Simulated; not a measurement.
# CCSD(T)/aug-cc-pVTZ run of CO (carbon monoxide)

What is the vertical ionisation energy of CO (carbon monoxide) at CCSD(T)/aug-cc-pVTZ? 

The calculation is run with an electronic-structure code.

38 further runs of the same task are left out: 38 set aside as unsound or not needed.

**Experimental background.**

NIST CCCBDB quotes, for the gas: vertical ionisation energy 14.01 eV.

How close the calculation comes is told below.

## Step 1: The molecule

CO: 2 atoms, total charge 0, spin state singlet. SMILES: `[C-]#[O+]`. The coordinates come from a PBE0-D4/def2-TZVP relaxation.

Bond lengths: C1–O2 1.123 Å.

## Step 2: A single-point energy at CCSD(T)/aug-cc-pVTZ

File in.yaml:

```yaml
crystal:
  periodic: [false, false, false]
  atoms:
    - {symbol: C, position_ang: [0.479900, -0.155100, 0.247200]}
    - {symbol: O, position_ang: [-0.479900, 0.155100, -0.247200]}
basis:
  gaussian: {orbitals: aug-cc-pVTZ}
scf: {omitted_lower_state_checks: [cluster_reference, increment]}
accuracy: high
correlation: {method: ccsd_t, frozen_orbitals: {C: 1, O: 1}}
```

Command:

```console
$ dft run in.yaml --threads 1 --pin off --max-ram 3480MiB --events-out events.jsonl --progress --plain --runs-dir runs
```

The log of the run (excerpt; [...] marks lines left out):

```text
Warning: RAYON_NUM_THREADS=1 ignored (pool sized by the plan → 1); use --threads N
Functional definition: HF
  name "HF"
[...]
1246 factors; integrals over basis functions are off by at most 3.0e-9 eV
[...]
mean field -3068.95404055 eV, -112.7819807785 hartree, gradient 2.2e-8 eV, S^2 0.000000; 0 other end points of the search recorded, 0 dependent functions left out
2 core orbitals not correlated: weight in the atoms' cores, before any rotation towards them, 1.000 or more for the frozen orbitals, at most 0.000 for the correlated occupied ones
reference -3068.95404055 eV, -112.7819807785 hartree; 5, 5 occupied and 85, 85 virtual orbitals, 1246 factors
second order -9.79358141 eV of doubles, -0.00000000 eV of singles
cycle   1  -9.46436599 eV  change    3.3e-1 eV  update   9.1e-2
[...]
cycle  19  -9.86334935 eV  change  -7.9e-10 eV  update  9.5e-10
perturbative correction -0.47324322 eV, -0.0173913674 hartree
Total energy: -3079.29063312 eV, -113.1618435488 hartree
Checks for a lower state left out: cluster_reference, increment
```

Run time: 3.6 s. Hardware: 1 thread of Arm Neoverse V2, shared host; peak memory 0.44 GiB.

## Step 3: The doublet cation, same level

File molecule.yaml:

```yaml
crystal:
  periodic: [false, false, false]
  atoms:
    - {symbol: C, position_ang: [0.479900, -0.155100, 0.247200]}
    - {symbol: O, position_ang: [-0.479900, 0.155100, -0.247200]}
basis:
  gaussian:
    orbitals: aug-cc-pVTZ
correlation:
  method: ccsd_t
  frozen_orbitals: {C: 1, O: 1}
scf:
  omitted_lower_state_checks: [cluster_reference, increment]
total_charge: 1
accuracy: high
magnetization:
  spin_polarized: true
  initial_magnetization: 1
```

Command:

```console
$ dft run molecule.yaml --threads 1 --pin off --max-ram 3480MiB --events-out events.jsonl --progress --plain --runs-dir runs
```

The log of the run (excerpt; [...] marks lines left out):

```text
Warning: RAYON_NUM_THREADS=1 ignored (pool sized by the plan → 1); use --threads N
[... 2 set-up lines as earlier in the session ...]
[...]
1246 factors; integrals over basis functions are off by at most 3.0e-9 eV
[...]
mean field -3055.88911342 eV, -112.3018535622 hartree, gradient 1.4e-8 eV, S^2 0.991127; 0 other end points of the search recorded, 0 dependent functions left out
2 core orbitals not correlated: weight in the atoms' cores, before any rotation towards them, 1.000 or more for the frozen orbitals, at most 0.000 for the correlated occupied ones
reference -3055.88911342 eV, -112.3018535622 hartree; 5, 4 occupied and 85, 86 virtual orbitals, 1246 factors
second order -8.54598649 eV of doubles, -0.00000000 eV of singles
cycle   1  -8.26239337 eV  change    2.8e-1 eV  update   1.0e-1
[...]
cycle  26  -8.98159460 eV  change  -7.1e-11 eV  update  5.1e-10
perturbative correction -0.46106867 eV, -0.0169439612 hartree
Total energy: -3065.33177669 eV, -112.6488650369 hartree
Checks for a lower state left out: cluster_reference, increment
```

Wall time 11 s (1 thread of Arm Neoverse V2, shared host); peak memory 0.74 GiB.

## Step 4: Results

Level: CCSD(T)/aug-cc-pVTZ, 2 core orbitals frozen.

| quantity | value |
| --- | --- |
| singlet CO: total energy | -113.16184 Eh |
| singlet CO: correlation energy (2 core orbitals frozen) | -379.9 mEh |
| singlet CO: (T) correction | -17.39 mEh |
| singlet CO: T1 diagnostic | 0.018 |
| doublet cation: total energy | -112.64887 Eh |
| doublet cation: correlation energy (2 core orbitals frozen) | -347.0 mEh |
| doublet cation: (T) correction | -16.94 mEh |
| doublet cation: ⟨S²⟩ of the reference determinant | 0.991 |
| doublet cation: T1 diagnostic | 0.056 |
| vertical ionisation energy (to the doublet cation) | 13.959 eV |

**Reading.** Removing an electron at fixed nuclei costs 13.96 eV (1347 kJ/mol). The measured vertical value is 14.01 eV (NIST CCCBDB): this level is 0.05 eV (0.4 %) too low. The triples (singlet CO) make up 4.6 % of the correlation energy. ⟨S²⟩ (doublet cation) is 0.99 where a pure doublet has 0.75: the reference is spin-contaminated. The T1 diagnostic (doublet cation) of 0.056 is above the customary mark for such species, so a single reference may not serve. The triples (doublet cation) make up 4.9 % of the correlation energy.
